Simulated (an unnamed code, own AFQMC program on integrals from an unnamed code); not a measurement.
**C₆H₅ (doublet): AFQMC on the coupled-cluster ladder as a free ligand, def2-SVP**

Aim: compute C₆H₅ (doublet) with auxiliary-field quantum Monte Carlo on the same integrals as coupled cluster, and set the energies side by side.

Method: def2-SVP, frozen cores; program: unnamed code, Gaussian basis, and an in-house AFQMC program on its integrals; all values are calculated.

Plan: PBE (unrestricted); r2SCAN (unrestricted); CCSD(T) on ROHF; PBE0 (unrestricted); B3LYP (unrestricted); wB97M-V (unrestricted); B2PLYP (unrestricted); Phaseless AFQMC, CISD trial on ROHF; Phaseless AFQMC, single-determinant trial on ROHF; CCSD(T) on UHF; CCSD(T) on UHF; CCSD(T) on UHF; Phaseless AFQMC, CISD trial on UHF; Phaseless AFQMC, single-determinant trial on UHF.

## 1. What is computed

The geometry is a PBE0/def2-SVP stationary point (not a proven minimum).

11 atoms, charge 0, spin multiplicity 2.

Atoms are counted from 1 here; the program's logs count them from 0.

Bond lengths: C1–C2 1.377 Å, C1–C6 1.377 Å, C2–C3 1.402 Å, C2–H7 1.093 Å, C3–C4 1.396 Å, C3–H8 1.094 Å, C4–C5 1.396 Å, C4–H9 1.093 Å, C5–C6 1.402 Å, C5–H10 1.094 Å, C6–H11 1.093 Å. Angles: C2–C1–C6 125.9°, C1–C2–C3 116.5°, C1–C2–H7 122.4°, C3–C2–H7 121.1°, C2–C3–C4 120.2°, C2–C3–H8 119.7°, C4–C3–H8 120.1°, C3–C4–C5 120.6°, C3–C4–H9 119.7°, C5–C4–H9 119.7°, C4–C5–C6 120.2°, C4–C5–H10 120.1°, C6–C5–H10 119.7°, C1–C6–C5 116.5°, C1–C6–H11 122.4°, C5–C6–H11 121.1°.

## 2. PBE (unrestricted)

The input, in.yaml:

```yaml
crystal:
  periodic: [false, false, false]
  atoms:
    - {symbol: C, position_ang: [-0.261945, -1.166640, -0.282181]}
    - {symbol: C, position_ang: [-0.617310, -0.731135, 0.974419]}
    - {symbol: C, position_ang: [-0.309389, 0.600635, 1.285723]}
    - {symbol: C, position_ang: [0.325544, 1.413209, 0.344714]}
    - {symbol: C, position_ang: [0.661523, 0.914362, -0.915121]}
    - {symbol: C, position_ang: [0.364067, -0.414026, -1.250025]}
    - {symbol: H, position_ang: [-1.114106, -1.379997, 1.700891]}
    - {symbol: H, position_ang: [-0.568791, 1.001045, 2.269872]}
    - {symbol: H, position_ang: [0.561884, 2.449755, 0.596691]}
    - {symbol: H, position_ang: [1.158351, 1.559181, -1.645539]}
    - {symbol: H, position_ang: [0.621173, -0.819389, -2.232443]}
basis:
  gaussian: {orbitals: def2-SVP}
magnetization: {spin_polarized: true, initial_magnetization: 1}
hamiltonian: {xc: {name: PBE}}
output: {orbitals: {seedname: orbitals}}
```

Launch:

```console
> dft run in.yaml --threads 2 --pin off --events-out ev --progress --plain --max-ram 11520MiB --backend cpu
```

What it wrote:

```text
Functional definition: PBE
  name "PBE"
  cite "Perdew, Burke & Ernzerhof, Phys. Rev. Lett. 77, 3865 (1996) doi:10.1103/PhysRevLett.77.3865"
  parent pbe
  parameter kappa = 0.804
  parameter beta = 0.06672455060314922
  exchange = pbe_x(kappa = kappa, mu = beta*pi^2/3)
  correlation = pbe_c(beta = beta)
1238 factors; their error is unknown
mean field evaluation 1: about -6279.1357 eV, gradient 4.0e1 eV
mean field evaluation 2: about -6271.1323 eV, gradient 5.7e1 eV
mean field evaluation 4: about -6288.1734 eV, gradient 6.2e0 eV
mean field evaluation 8: about -6288.3185 eV, gradient 2.6e-1 eV
mean field evaluation 16: about -6288.3189 eV, gradient 3.7e-4 eV
mean field -6288.31885039 eV, -231.0914553764 hartree, gradient 9.1e-6 eV, S^2 0.756240; 0 other end points of the search recorded, 0 dependent functions left out
reference -6288.31887887 eV, -231.0914564227 hartree; 21, 20 occupied and 88, 89 virtual orbitals, 1238 factors
Total energy: -6288.31887887 eV, -231.0914564227 hartree
```

Run time: 1.8 s. Hardware: 2 threads of AMD EPYC 7R13 (Zen 3), shared host; peak memory 0.71 GiB.

From the report: ⟨S²⟩ of the determinant 0.756 (pure doublet: 0.75).

## 3. r2SCAN (unrestricted)

in.yaml: that of step 2 with these lines changed.

```diff
@@ -17,3 +17,2 @@
 magnetization: {spin_polarized: true, initial_magnetization: 1}
-hamiltonian: {xc: {name: PBE}}
-output: {orbitals: {seedname: orbitals}}
+hamiltonian: {xc: {name: r2SCAN}}
```

Launched as before.

What it wrote:

```text
Functional definition: r2SCAN
  name "r2SCAN"
  cite "Furness, Kaplan, Ning, Perdew & Sun, J. Phys. Chem. Lett. 11, 8208 (2020) doi:10.1021/acs.jpclett.0c02405"
  cite "Furness, Kaplan, Ning, Perdew & Sun, J. Phys. Chem. Lett. 11, 9248 (2020) doi:10.1021/acs.jpclett.0c03077"
  parent r2scan
  parameter k0 = 0.174
  parameter k1 = 0.065
  parameter a1 = 4.9479
  exchange = r2scan_x(k0 = k0, k1 = k1, a1 = a1)
  correlation = r2scan_c
1238 factors; their error is unknown
mean field evaluation 1: about -6285.5709 eV, gradient 3.6e1 eV
mean field evaluation 2: about -6282.7411 eV, gradient 4.4e1 eV
mean field evaluation 4: about -6292.7685 eV, gradient 4.5e0 eV
mean field evaluation 8: about -6292.8938 eV, gradient 1.4e-1 eV
mean field evaluation 16: about -6292.8173 eV, gradient 4.6e-3 eV
mean field -6292.81728275 eV, -231.2567697162 hartree, gradient 4.1e-5 eV, S^2 0.763152; 0 other end points of the search recorded, 0 dependent functions left out
reference -6292.81729299 eV, -231.2567700925 hartree; 21, 20 occupied and 88, 89 virtual orbitals, 1238 factors
Total energy: -6292.81729299 eV, -231.2567700925 hartree
```

Wall time 3.9 s (2 threads of AMD EPYC 7R13 (Zen 3), shared host); peak memory 0.71 GiB.

From the report: ⟨S²⟩ of the determinant 0.763 (pure doublet: 0.75).

## 4. CCSD(T) on ROHF

in.yaml: that of step 3 with these lines changed.

```diff
@@ -16,3 +16,3 @@
   gaussian: {orbitals: def2-SVP}
-magnetization: {spin_polarized: true, initial_magnetization: 1}
-hamiltonian: {xc: {name: r2SCAN}}
+magnetization: {spin_polarized: false, initial_magnetization: 1}
+correlation: {method: ccsd_t, electrons: outside_noble_gas, hamiltonian_folder: ham}
```

Launch:

```console
> dft run in.yaml --threads 2 --pin off --events-out ev --progress --plain --max-ram 34560MiB --backend cuda --devices 0, --max-vram 37GiB
```

What it wrote, shortened:

```text
Functional definition: HF
  name "HF"
  cite "Fock, Z. Phys. 61, 126 (1930) doi:10.1007/BF01340294"
  parent pbe
[...]
1133 factors; integrals over basis functions are off by at most 1.4e-3 eV
[...]
mean field -6255.38284985 eV, -229.8810796814 hartree, gradient 2.5e-6 eV, S^2 0.750000; 3 other end points of the search recorded, 0 dependent functions left out
[...]
determinant -6255.38284985 eV, -229.8810796814 hartree, with singles and doubles -6276.94267970 eV, -230.6733888146 hartree
determinant -6252.21331240 eV, -229.7646013282 hartree, with singles and doubles -6273.74374952 eV, -230.5558302987 hartree
unrestricted determinant -6255.75577713 eV, -229.8947845060 hartree, S^2 1.3784
6 core orbitals not correlated: weight in the atoms' cores, before any rotation towards them, 1.000 or more for the frozen orbitals, at most 0.000 for the correlated occupied ones
reference -6255.38284985 eV, -229.8810796814 hartree; 15, 14 occupied and 88, 89 virtual orbitals, 1133 factors
second order -20.40339427 eV of doubles, -0.04953599 eV of singles
cycle   1  -21.55992412 eV  change   -9.4e-5 eV  update   1.6e-3
[...]
cycle   8  -21.56035107 eV  change    9.3e-6 eV  update   5.2e-6
perturbative correction -0.97328348 eV, -0.0357675081 hartree
Total energy: -6277.91648440 eV, -230.7091754771 hartree
```

Wall time 6 s (1 × NVIDIA H100 80GB HBM3 with 2 threads of AMD EPYC 7R13 (Zen 3), shared host); peak host memory 0.9 GiB.

From the report: correlation -22.5336 eV; T1 0.016; largest double amplitude 0.09.

This run also writes the integrals to the folder ham.

## 5. PBE0 (unrestricted)

in.yaml: that of step 4 with these lines changed.

```diff
@@ -16,3 +16,4 @@
   gaussian: {orbitals: def2-SVP}
-magnetization: {spin_polarized: false, initial_magnetization: 1}
-correlation: {method: ccsd_t, electrons: outside_noble_gas, hamiltonian_folder: ham}
+magnetization: {spin_polarized: true, initial_magnetization: 1}
+hamiltonian: {xc: {name: PBE0}}
+output: {orbitals: {seedname: orbitals}}
```

Launch:

```console
> dft run in.yaml --threads 2 --pin off --events-out ev --progress --plain --max-ram 11520MiB --backend cpu
```

What it wrote:

```text
Functional definition: PBE0
  name "PBE0"
  cite "Adamo & Barone, J. Chem. Phys. 110, 6158 (1999) doi:10.1063/1.478522"
  cite "Perdew, Burke & Ernzerhof, Phys. Rev. Lett. 77, 3865 (1996) doi:10.1103/PhysRevLett.77.3865"
  parent pbe
  parameter a = 0.25
  parameter kappa = 0.804
  parameter beta = 0.06672455060314922
  exchange = (1 - a)*pbe_x(kappa = kappa, mu = beta*pi^2/3) + a*exact_x
  correlation = pbe_c(beta = beta)
1238 factors; their error is unknown
mean field evaluation 1: about -6283.7519 eV, gradient 3.1e1 eV
mean field evaluation 2: about -6283.9179 eV, gradient 3.2e1 eV
mean field evaluation 4: about -6289.0182 eV, gradient 2.4e0 eV
mean field evaluation 8: about -6289.0501 eV, gradient 1.1e-1 eV
mean field evaluation 16: about -6289.0243 eV, gradient 3.6e-4 eV
mean field -6289.02425250 eV, -231.1173784256 hartree, gradient 3.1e-5 eV, S^2 0.761182; 0 other end points of the search recorded, 0 dependent functions left out
reference -6289.02427603 eV, -231.1173792903 hartree; 21, 20 occupied and 88, 89 virtual orbitals, 1238 factors
Total energy: -6289.02427603 eV, -231.1173792903 hartree
```

Wall time 2.9 s (2 threads of AMD EPYC 7R13 (Zen 3), shared host); peak memory 0.71 GiB.

From the report: ⟨S²⟩ of the determinant 0.761 (pure doublet: 0.75).

## 6. B3LYP (unrestricted)

in.yaml: that of step 5 with these lines changed.

```diff
@@ -17,3 +17,2 @@
 magnetization: {spin_polarized: true, initial_magnetization: 1}
-hamiltonian: {xc: {name: PBE0}}
-output: {orbitals: {seedname: orbitals}}
+hamiltonian: {xc: {name: B3LYP}}
```

Launched as before.

What it wrote, shortened:

```text
Functional definition: B3LYP
  name "B3LYP"
  cite "Stephens, Devlin, Chabalowski & Frisch, J. Phys. Chem. 98, 11623 (1994) doi:10.1021/j100096a001"
  cite "Becke, Phys. Rev. A 38, 3098 (1988) doi:10.1103/PhysRevA.38.3098"
  cite "Lee, Yang & Parr, Phys. Rev. B 37, 785 (1988) doi:10.1103/PhysRevB.37.785"
  cite "Vosko, Wilk & Nusair, Can. J. Phys. 58, 1200 (1980) doi:10.1139/p80-159"
[...]
1238 factors; their error is unknown
[...]
mean field -6296.62324159 eV, -231.3966361240 hartree, gradient 6.7e-5 eV, S^2 0.757432; 0 other end points of the search recorded, 0 dependent functions left out
reference -6296.62345207 eV, -231.3966438589 hartree; 21, 20 occupied and 88, 89 virtual orbitals, 1238 factors
Total energy: -6296.62345207 eV, -231.3966438589 hartree
```

Wall time 2.7 s (2 threads of AMD EPYC 7R13 (Zen 3), shared host); peak memory 1.6 GiB.

From the report: ⟨S²⟩ of the determinant 0.757 (pure doublet: 0.75).

## 7. wB97M-V (unrestricted)

in.yaml: that of step 6 with these lines changed.

```diff
@@ -17,2 +17,3 @@
 magnetization: {spin_polarized: true, initial_magnetization: 1}
-hamiltonian: {xc: {name: B3LYP}}
+hamiltonian: {xc: {name: wB97M-V}}
+output: {orbitals: {seedname: orbitals}}
```

The command is unchanged.

What it wrote, shortened:

```text
Functional definition: wB97M-V
  name "wB97M-V"
  cite "Mardirossian & Head-Gordon, J. Chem. Phys. 144, 214110 (2016) doi:10.1063/1.4952647"
  cite "Becke, J. Chem. Phys. 107, 8554 (1997) doi:10.1063/1.475007"
  cite "Vydrov & Van Voorhis, J. Chem. Phys. 133, 244103 (2010) doi:10.1063/1.3521275"
  # Of w^i u^j: cxij and so on, Table III.
[...]
  gx(w, u) = 1 - cx + cx01*u + cx10*w
  gss(w, u) = css00 + css04*u^4 + css10*w + css20*w^2 + css43*w^4*u^3
  gos(w, u) = cos00 + cos10*w + (cos20 + cos21*u)*w^2 + (cos60 + cos61*u)*w^6
[...]
      + integral(e_c_pw_mod_opposite_spin*gos(b97_w_opposite, b97_u_opposite)) + vv10(b, c)
1238 factors; their error is unknown
280 factors; integrals over basis functions are off by at most 7.6e-6 eV
[...]
mean field -6293.66127621 eV, -231.2877859037 hartree, gradient 7.2e-5 eV, S^2 0.759800; 0 other end points of the search recorded, 0 dependent functions left out
reference -6293.66131442 eV, -231.2877873082 hartree; 21, 20 occupied and 88, 89 virtual orbitals, 1238 factors
Total energy: -6293.66131442 eV, -231.2877873082 hartree
```

Run time: 8 s. Hardware: 2 threads of AMD EPYC 7R13 (Zen 3), shared host; peak memory 2.5 GiB.

From the report: ⟨S²⟩ of the determinant 0.760 (pure doublet: 0.75).

## 8. B2PLYP (unrestricted)

in.yaml: that of step 7 with these lines changed.

```diff
@@ -17,3 +17,3 @@
 magnetization: {spin_polarized: true, initial_magnetization: 1}
-hamiltonian: {xc: {name: wB97M-V}}
-output: {orbitals: {seedname: orbitals}}
+hamiltonian: {xc: {name: B2PLYP}}
+correlation: {electrons: outside_noble_gas}
```

The command is unchanged.

What it wrote, shortened:

```text
Functional definition: B2PLYP
  name "B2PLYP"
  cite "Grimme, J. Chem. Phys. 124, 034108 (2006) doi:10.1063/1.2148954"
  cite "Becke, Phys. Rev. A 38, 3098 (1988) doi:10.1103/PhysRevA.38.3098"
  cite "Lee, Yang & Parr, Phys. Rev. B 37, 785 (1988) doi:10.1103/PhysRevB.37.785"
[...]
1133 factors; integrals over basis functions are off by at most 1.4e-3 eV
[...]
mean field -6282.68840061 eV, -230.8845401632 hartree, gradient 3.6e-6 eV, S^2 0.779803; 2 other end points of the search recorded, 0 dependent functions left out
6 core orbitals not correlated: weight in the atoms' cores, before any rotation towards them, 1.000 or more for the frozen orbitals, at most 0.000 for the correlated occupied ones
reference -6282.68854382 eV, -230.8845454262 hartree; 15, 14 occupied and 88, 89 virtual orbitals, 1133 factors
second order -25.11524285 eV of doubles, -0.00000000 eV of singles
Total energy: -6289.46965939 eV, -231.1337468271 hartree
```

It took 4.1 s on 2 threads of AMD EPYC 7R13 (Zen 3), shared host; peak memory 2.5 GiB.

From the report: ⟨S²⟩ of the determinant 0.780 (pure doublet: 0.75).

## 9. Phaseless AFQMC, CISD trial on ROHF

It reads the integrals that the CCSD(T) run on this determinant wrote.

Launch:

```console
> afqmc ham --method phaseless --trial cisd --walkers 900 --populations 20 --least-time 60 --time-step 0.005 --steps-per-block 50 --equilibration-blocks 56 --max-blocks 4000 --target-error 0.00032 --factor-cut 1e-05 --start spin_pure --seed 493 --release-times 0.21,0.42,0.63,0.9 --release-step 0.03 --release-every 5 --taylor-order 6
```

What it wrote:

```text
orbitals 103  electrons 15 14  factors 912 of 1133
reference energy -229.88107968 Eh
CCSD correlation -0.79232834 Eh in 13 cycles, weight of the determinant in the CISD state 0.7468
energy of the start -230.673419 Eh
 block  time / (1/Eh)  mean weight  energy / Eh
     1     0.250  0.9984  -230.636916
     2     0.500  0.9986  -230.655861
     3     0.750  0.9994  -230.675286
     4     1.000  1.0001  -230.690324
     5     1.250  0.9988  -230.699646
     6     1.500  0.9982  -230.703065
     7     1.750  1.0000  -230.706092
     8     2.000  1.0014  -230.706155
     9     2.250  0.9991  -230.705026
    10     2.500  1.0005  -230.706795
    19     4.750  0.9997  -230.709502
    28     7.000  1.0003  -230.714905
    37     9.250  1.0000  -230.713478
    46    11.500  0.9994  -230.715784
    55    13.750  0.9995  -230.711295
    64    16.000  1.0001  -230.709743
    73    18.250  1.0001  -230.712210
    82    20.500  1.0005  -230.713887
    91    22.750  1.0010  -230.714947
   100    25.000  1.0008  -230.716089
   109    27.250  0.9999  -230.706111
   118    29.500  1.0000  -230.717266
   127    31.750  0.9988  -230.711609
   136    34.000  1.0012  -230.707569
   145    36.250  1.0006  -230.713707
   154    38.500  1.0005  -230.707593
   163    40.750  0.9995  -230.705222
   172    43.000  1.0012  -230.711851
   181    45.250  1.0001  -230.716431
   190    47.500  0.9985  -230.715132
   199    49.750  0.9999  -230.708528
   208    52.000  1.0004  -230.711774
   217    54.250  1.0003  -230.708530
   226    56.500  0.9987  -230.715717
   235    58.750  0.9998  -230.706889
   244    61.000  0.9999  -230.711774
   253    63.250  0.9995  -230.718926
   262    65.500  0.9998  -230.707757
   271    67.750  0.9999  -230.706882
   280    70.000  0.9997  -230.721471
   289    72.250  1.0006  -230.715246
   298    74.500  1.0000  -230.714309
   307    76.750  0.9994  -230.707241
   316    79.000  0.9993  -230.707657
   325    81.250  0.9995  -230.712223
   334    83.500  1.0002  -230.708487
   343    85.750  0.9997  -230.713114
   352    88.000  1.0009  -230.707149
   361    90.250  1.0009  -230.713331
   370    92.500  0.9992  -230.710189
error from the spread of 20 populations
released: time / (1/Eh)  energy / Eh  error  mean overlap
  0.21  -230.712626  0.000446  0.9959
  0.42  -230.712740  0.000649  0.9924
  0.63  -230.711848  0.000505  0.9932
  0.90  -230.712750  0.000819  0.9921
energy -230.711689 +/- 0.000421 Eh
```

Energy -6277.9849 ± 0.0115 eV. Caveats: constraint bias not in the error.

## 10. Phaseless AFQMC, single-determinant trial on ROHF

It reads the integrals that the CCSD(T) run on this determinant wrote.

Launch:

```console
> afqmc ham --method phaseless --trial hf --walkers 900 --populations 10 --least-time 40 --time-step 0.005 --steps-per-block 20 --equilibration-blocks 224 --max-blocks 4000 --target-error 0.0016 --factor-cut 1e-05 --start spin_pure --seed 7602 --taylor-order 6
```

What it wrote:

```text
orbitals 103  electrons 15 14  factors 912 of 1133
reference energy -229.88107968 Eh
CCSD correlation -0.79232834 Eh in 13 cycles, weight of the determinant in the CISD state 0.7468
energy of the start -229.881080 Eh
 block  time / (1/Eh)  mean weight  energy / Eh
     1     0.100  1.0033  -230.084632
     2     0.200  1.0060  -230.237188
     3     0.300  1.0059  -230.342275
     4     0.400  1.0061  -230.425705
     5     0.500  1.0040  -230.485729
     6     0.600  1.0034  -230.520205
     7     0.700  1.0024  -230.559578
     8     0.800  1.0026  -230.585781
     9     0.900  1.0022  -230.611717
    10     1.000  1.0009  -230.622862
    22     2.200  1.0005  -230.701182
    43     4.300  0.9993  -230.709416
    64     6.400  0.9996  -230.691273
    85     8.500  0.9999  -230.705836
   106    10.600  1.0000  -230.699584
   127    12.700  1.0009  -230.699347
   148    14.800  0.9995  -230.724575
   169    16.900  0.9999  -230.718229
   190    19.000  1.0014  -230.725788
   211    21.100  1.0000  -230.704548
   232    23.200  0.9981  -230.706079
   253    25.300  0.9996  -230.700024
   274    27.400  0.9999  -230.736478
   295    29.500  1.0005  -230.702334
   316    31.600  0.9989  -230.707458
   337    33.700  0.9988  -230.706293
   358    35.800  1.0011  -230.697832
   379    37.900  0.9984  -230.740056
   400    40.000  0.9997  -230.701143
   421    42.100  0.9992  -230.708829
   442    44.200  1.0007  -230.745609
   463    46.300  0.9994  -230.703038
   484    48.400  0.9985  -230.707799
   505    50.500  1.0005  -230.708148
   526    52.600  0.9992  -230.704833
   547    54.700  0.9993  -230.712495
   568    56.800  0.9984  -230.704349
   589    58.900  1.0005  -230.725706
   610    61.000  1.0000  -230.737070
   631    63.100  0.9994  -230.745643
   652    65.200  0.9993  -230.720769
   673    67.300  1.0005  -230.717358
   694    69.400  0.9996  -230.696483
   715    71.500  1.0000  -230.716566
   736    73.600  1.0005  -230.709029
   757    75.700  1.0005  -230.726523
   778    77.800  1.0001  -230.691243
   799    79.900  0.9989  -230.715523
   820    82.000  0.9998  -230.717587
   841    84.100  1.0003  -230.716326
   862    86.200  0.9994  -230.702142
error from the spread of 10 populations
energy -230.716679 +/- 0.001767 Eh
```

Energy -6278.1207 ± 0.0481 eV. Caveats: constraint bias not in the error.

## 11. CCSD(T) on UHF

in.yaml: that of step 8 with these lines changed.

```diff
@@ -17,3 +17,2 @@
 magnetization: {spin_polarized: true, initial_magnetization: 1}
-hamiltonian: {xc: {name: B2PLYP}}
-correlation: {electrons: outside_noble_gas}
+correlation: {method: ccsd_t, electrons: outside_noble_gas, hamiltonian_folder: ham}
```

Launch:

```console
> dft run in.yaml --threads 2 --pin off --events-out ev --progress --plain --max-ram 34560MiB --backend cuda --devices 0, --max-vram 37GiB
```

What it wrote, shortened:

```text
Functional definition: HF
  name "HF"
  cite "Fock, Z. Phys. 61, 126 (1930) doi:10.1007/BF01340294"
  parent pbe
[...]
1133 factors; integrals over basis functions are off by at most 1.4e-3 eV
[...]
mean field -6255.75577713 eV, -229.8947845060 hartree, gradient 2.0e-6 eV, S^2 1.378350; 2 other end points of the search recorded, 0 dependent functions left out
determinant -6255.75577713 eV, -229.8947845060 hartree, with singles and doubles -6276.85900590 eV, -230.6703138590 hartree
determinant -6252.79429416 eV, -229.7859520143 hartree, with singles and doubles -6273.75798487 eV, -230.5563534380 hartree
6 core orbitals not correlated: weight in the atoms' cores, before any rotation towards them, 1.000 or more for the frozen orbitals, at most 0.000 for the correlated occupied ones
reference -6255.75577713 eV, -229.8947845060 hartree; 15, 14 occupied and 88, 89 virtual orbitals, 1133 factors
second order -19.08901571 eV of doubles, -0.00000000 eV of singles
cycle   1  -21.10369141 eV  change   -4.6e-4 eV  update   3.5e-3
[...]
cycle   7  -21.10921209 eV  change    9.0e-6 eV  update   3.0e-5
perturbative correction -0.96287694 eV, -0.0353850748 hartree
Total energy: -6277.82786616 eV, -230.7059188168 hartree
```

Wall time 16 s (1 × NVIDIA H100 80GB HBM3 with 2 threads of AMD EPYC 7R13 (Zen 3), shared host); peak host memory 2.5 GiB.

From the report: ⟨S²⟩ of the determinant 1.378 (pure doublet: 0.75); correlation -22.0721 eV; T1 0.047; largest double amplitude 0.09. The determinant is far from a pure spin state, so its energy mixes those of several spin states (harmless only where they are near-degenerate, as at dissociation).

This run also writes the integrals to the folder ham.

[end of part 1 of 2]
